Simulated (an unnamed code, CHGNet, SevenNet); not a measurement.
## Enthalpy of formation of B20 (FeSi-type) FeSi: levels of theory against measurement

Reference value: -0.400 ± 0.02 eV/atom (measured, 298 K, copied from a table, unchecked, not corrected to a static lattice; as tabulated in Wang et al. (2021), doi:10.1038/s41598-021-94550-5).

| level (code) | value (eV/atom) | difference (eV/atom) |
|---|---|---|
| CHGNet 0.3.0 | -0.568 | -0.168 |
| SevenNet-0 | -0.567 | -0.167 |
| SevenNet-l3i5 | -0.555 | -0.155 |
| LDA (unnamed code) | -0.707 | -0.307 |
| PBE (unnamed code) | -0.511 | -0.111 |
| PBEsol (unnamed code) | -0.643 | -0.243 |
| PBE-D3(BJ) (unnamed code) | -0.643 | -0.243 |
| PBE-D4 (unnamed code) | -0.644 | -0.244 |
| rVV10 (unnamed code) | -0.417 | -0.017 |
| r²SCAN (unnamed code) | -0.274 | +0.126 |
| HSE06 (unnamed code) | -0.021 | +0.379 |
| PBE0 (unnamed code) | -0.049 | +0.351 |

Once the reference is moved by up to 0.100 eV/atom (a margin picked here for doubts on the reference and the settings, and for temperature and zero-point motion) and values within 0.010 eV/atom count as equal, the nearest can be rVV10 (-0.017 eV/atom), PBE (-0.111 eV/atom) or r²SCAN (+0.126 eV/atom). By the same margin the farthest can be HSE06 (+0.379 eV/atom) or LDA (-0.307 eV/atom). Within the reference's own bar: rVV10.

The reference isn't brought to a static lattice, while the calculations are for one, so the differences are not the levels' errors alone.  CHGNet 0.3.0: the energies of CHGNet 0.3.0 can hold anion corrections fitted to measured formation enthalpies. Each level is taken at its own relaxed cell. In the density-functional rows FeSi is set up without magnetic moments, as the measured ground state has none, and the reference bcc Fe as a ferromagnet. A magnetic state of FeSi, which r²SCAN or the hybrids might put lower, was not searched for, so their values hold for this choice of states. Cutoffs and k meshes differ between the levels. The unnamed code's density-functional and Hartree–Fock values are scalar-relativistic unless marked +SOC, with PAW data made under PBE.

Machine-learned potentials (CHGNet 0.3.0, SevenNet-0, SevenNet-l3i5) are trained on DFT data: a solid inside that data is no test of them.

Differences are worked out from the printed values.

The unnamed code is a quantum-chemistry and plane-wave program.
